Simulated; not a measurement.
# CPO (doublet): one geometry, many settings at a displaced geometry (v2), part 2 of 2

Gaussian basis; the settings change from run to run. Earlier steps stand in the parts before.

## (9) HF (ROHF)/STO-3G

Input file in.yaml:

```yaml
crystal:
  periodic: [false, false, false]
  atoms:
    - {symbol: O, position_ang: [0.084376, 0.005225, 1.318098]}
    - {symbol: C, position_ang: [-0.080498, 0.013599, 0.172991]}
    - {symbol: P, position_ang: [-0.003878, -0.018825, -1.491089]}
basis:
  gaussian: {orbitals: STO-3G}
magnetization: {spin_polarized: false, initial_magnetization: 1}
hamiltonian: {xc: hf}
output: {forces: true, orbitals: {seedname: orbitals}}
```

Command:

```console
$ dft run in.yaml --threads 1 --pin off --events-out ev --progress --plain --max-ram 2393MiB
```

Standard output:

```text
Functional definition: HF
  name "HF"
  cite "Fock, Z. Phys. 61, 126 (1930) doi:10.1007/BF01340294"
  parent pbe
  exchange = exact_x
  correlation = 0
233 factors; integrals over basis functions are off by at most 3.1e-5 eV
mean field evaluation 1: about -12190.4931 eV, gradient 2.7e1 eV
mean field evaluation 2: about -12190.5318 eV, gradient 2.7e1 eV
mean field evaluation 4: about -12192.5669 eV, gradient 1.7e0 eV
mean field evaluation 8: about -12192.6185 eV, gradient 8.7e-2 eV
mean field evaluation 16: about -12192.6169 eV, gradient 8.1e-6 eV
mean field evaluation 32: about -12192.6154 eV, gradient 4.0e-3 eV
mean field evaluation 64: about -12192.6169 eV, gradient 2.9e-2 eV
mean field evaluation 96: about -12192.6163 eV, gradient 2.1e-1 eV
mean field -12192.61693574 eV, -448.0704079359 hartree, gradient 8.1e-6 eV, S^2 0.750000; 4 other end points of the search recorded, 0 dependent functions left out
the calculation of the forces begins
reference -12192.61693574 eV, -448.0704079359 hartree; 15, 14 occupied and 4, 5 virtual orbitals, 233 factors
Total energy: -12192.61693574 eV, -448.0704079359 hartree
Atom 0 at     0.084376     0.005225     1.318098 Å, force    -0.004666     0.039743     3.008460 eV/Å
Atom 1 at    -0.080498     0.013599     0.172991 Å, force     0.383264    -0.114947    -4.687572 eV/Å
Atom 2 at    -0.003878    -0.018825    -1.491089 Å, force    -0.378598     0.075205     1.679113 eV/Å
Dipole moment:    -0.042763     0.005319    -0.054796 e Å
```

It took 0.3 s on 1 thread of Arm Neoverse V1, shared host.

## (10) MRCISD+Q(relaxed)(1,8)/6-31G

Edit in.yaml of step 9 so:

```diff
@@ -7,5 +7,4 @@
 basis:
-  gaussian: {orbitals: STO-3G}
+  gaussian: {orbitals: 6-31G}
 magnetization: {spin_polarized: false, initial_magnetization: 1}
-hamiltonian: {xc: hf}
-output: {forces: true, orbitals: {seedname: orbitals}}
+correlation: {method: fic_mrcisd_q_relaxed, electrons: outside_noble_gas, active_space: {window: {electrons: 1, orbitals: 8}}}
```

Launched as before.

Standard output:

```text
Functional definition: HF
  name "HF"
  cite "Fock, Z. Phys. 61, 126 (1930) doi:10.1007/BF01340294"
  parent pbe
  exchange = exact_x
  correlation = 0
343 factors; integrals over basis functions are off by at most 1.9e-4 eV
mean field evaluation 1: about -12333.1431 eV, gradient 2.7e1 eV
mean field evaluation 2: about -12333.3275 eV, gradient 2.8e1 eV
mean field evaluation 4: about -12335.1242 eV, gradient 2.5e0 eV
mean field evaluation 8: about -12335.1741 eV, gradient 4.1e-1 eV
mean field evaluation 16: about -12335.1774 eV, gradient 2.8e-6 eV
mean field evaluation 32: about -12335.1709 eV, gradient 7.6e-2 eV
mean field evaluation 64: about -12335.1742 eV, gradient 1.0e-1 eV
mean field evaluation 96: about -12334.9022 eV, gradient 1.4e0 eV
mean field -12335.17737504 eV, -453.3094074493 hartree, gradient 2.8e-6 eV, S^2 0.750000; 6 other end points of the search recorded, 0 dependent functions left out
reference -12335.17737504 eV, -453.3094074493 hartree; 15, 14 occupied and 16, 17 virtual orbitals, 343 factors
state -12335.17737504 eV, -453.3094074493 hartree
contracted CI cycle   1: correlation 0.00000000 eV, 0.0000000000 hartree, residual 2.31e1 eV
contracted CI cycle   2: correlation -6.26503288 eV, -0.2302357117 hartree, residual 4.29e0 eV
contracted CI cycle   3: correlation -6.63024328 eV, -0.2436569465 hartree, residual 1.56e0 eV
contracted CI cycle   4: correlation -6.67555684 eV, -0.2453221891 hartree, residual 4.90e-1 eV
contracted CI cycle   5: correlation -6.68044486 eV, -0.2455018204 hartree, residual 1.66e-1 eV
contracted CI cycle   6: correlation -6.68100425 eV, -0.2455223776 hartree, residual 5.78e-2 eV
contracted CI cycle   7: correlation -6.68107526 eV, -0.2455249872 hartree, residual 2.23e-2 eV
contracted CI cycle   8: correlation -6.68108669 eV, -0.2455254074 hartree, residual 8.31e-3 eV
contracted CI cycle   9: correlation -6.68108828 eV, -0.2455254657 hartree, residual 2.99e-3 eV
contracted CI cycle  10: correlation -6.68108847 eV, -0.2455254725 hartree, residual 9.49e-4 eV
state -12335.17737504 eV, -453.3094074493 hartree; corrected -12342.62216167 eV, -453.5829983117 hartree
WARN: 7 active orbitals are nearly empty or full. The corrections depend on them more than the energy does, and are more stable in an active space without them
Total energy: -12342.62216167 eV, -453.5829983117 hartree
```

Wall time 4.4 s (1 thread of Arm Neoverse V1, shared host).

From the report: 6 determinants; active occupations 1.00, 0.00, 0.00, 0.00, 0.00, 0.00, 0.00, 0.00. The report marks this result as in doubt.

## (11) The runs in one table


```
                                            level         correlated  functions  energy (eV)  from UCCSDT(Q) (meV)    time
            MP2 on ROHF/def2-SVP (relativity set)                all         46  -12365.6492                         3.2 s
                                HF (ROHF)/cc-pVDZ                            46  -12338.4687               11893.7   1.2 s
CASSCF(7,4)/STO-3G (excited root 1 of an average)                            19  -12192.5258                        0.96 s
                CCSDT(Q)/STO-3G (on PBE orbitals)  outside noble gas         19  -12197.8851                          29 s
                               MP2 on UHF/cc-pVDZ                all         46  -12349.6469                         3.7 s
                        CCSD(T) on ROHF/6-31++G**  outside noble gas         61  -12349.4075                          27 s
                             CCSDT on ROHF/STO-3G            valence         19  -12197.9299                         1.5 s
                                 HF (ROHF)/STO-3G                            19  -12192.6169                         0.3 s
                   MRCISD+Q(relaxed)(1,8)/6-31G †  outside noble gas         31  -12342.6222                         4.4 s
```

## (12) Results

This closing draws on all 2 parts.

```
quantity                                    value
    runs                                        9
quickest                  HF (ROHF)/STO-3G, 0.3 s
 slowest  CCSDT(Q)/STO-3G (on PBE orbitals), 29 s
```

Total energies in different bases, with other cores or another treatment of relativity can't be set against each other. CCSDT(Q)/STO-3G (on PBE orbitals) took 95 times as long as HF (ROHF)/STO-3G; the jobs differ in more than the method. Hartree-Fock, CASSCF and CASCI lack dynamic correlation by design.
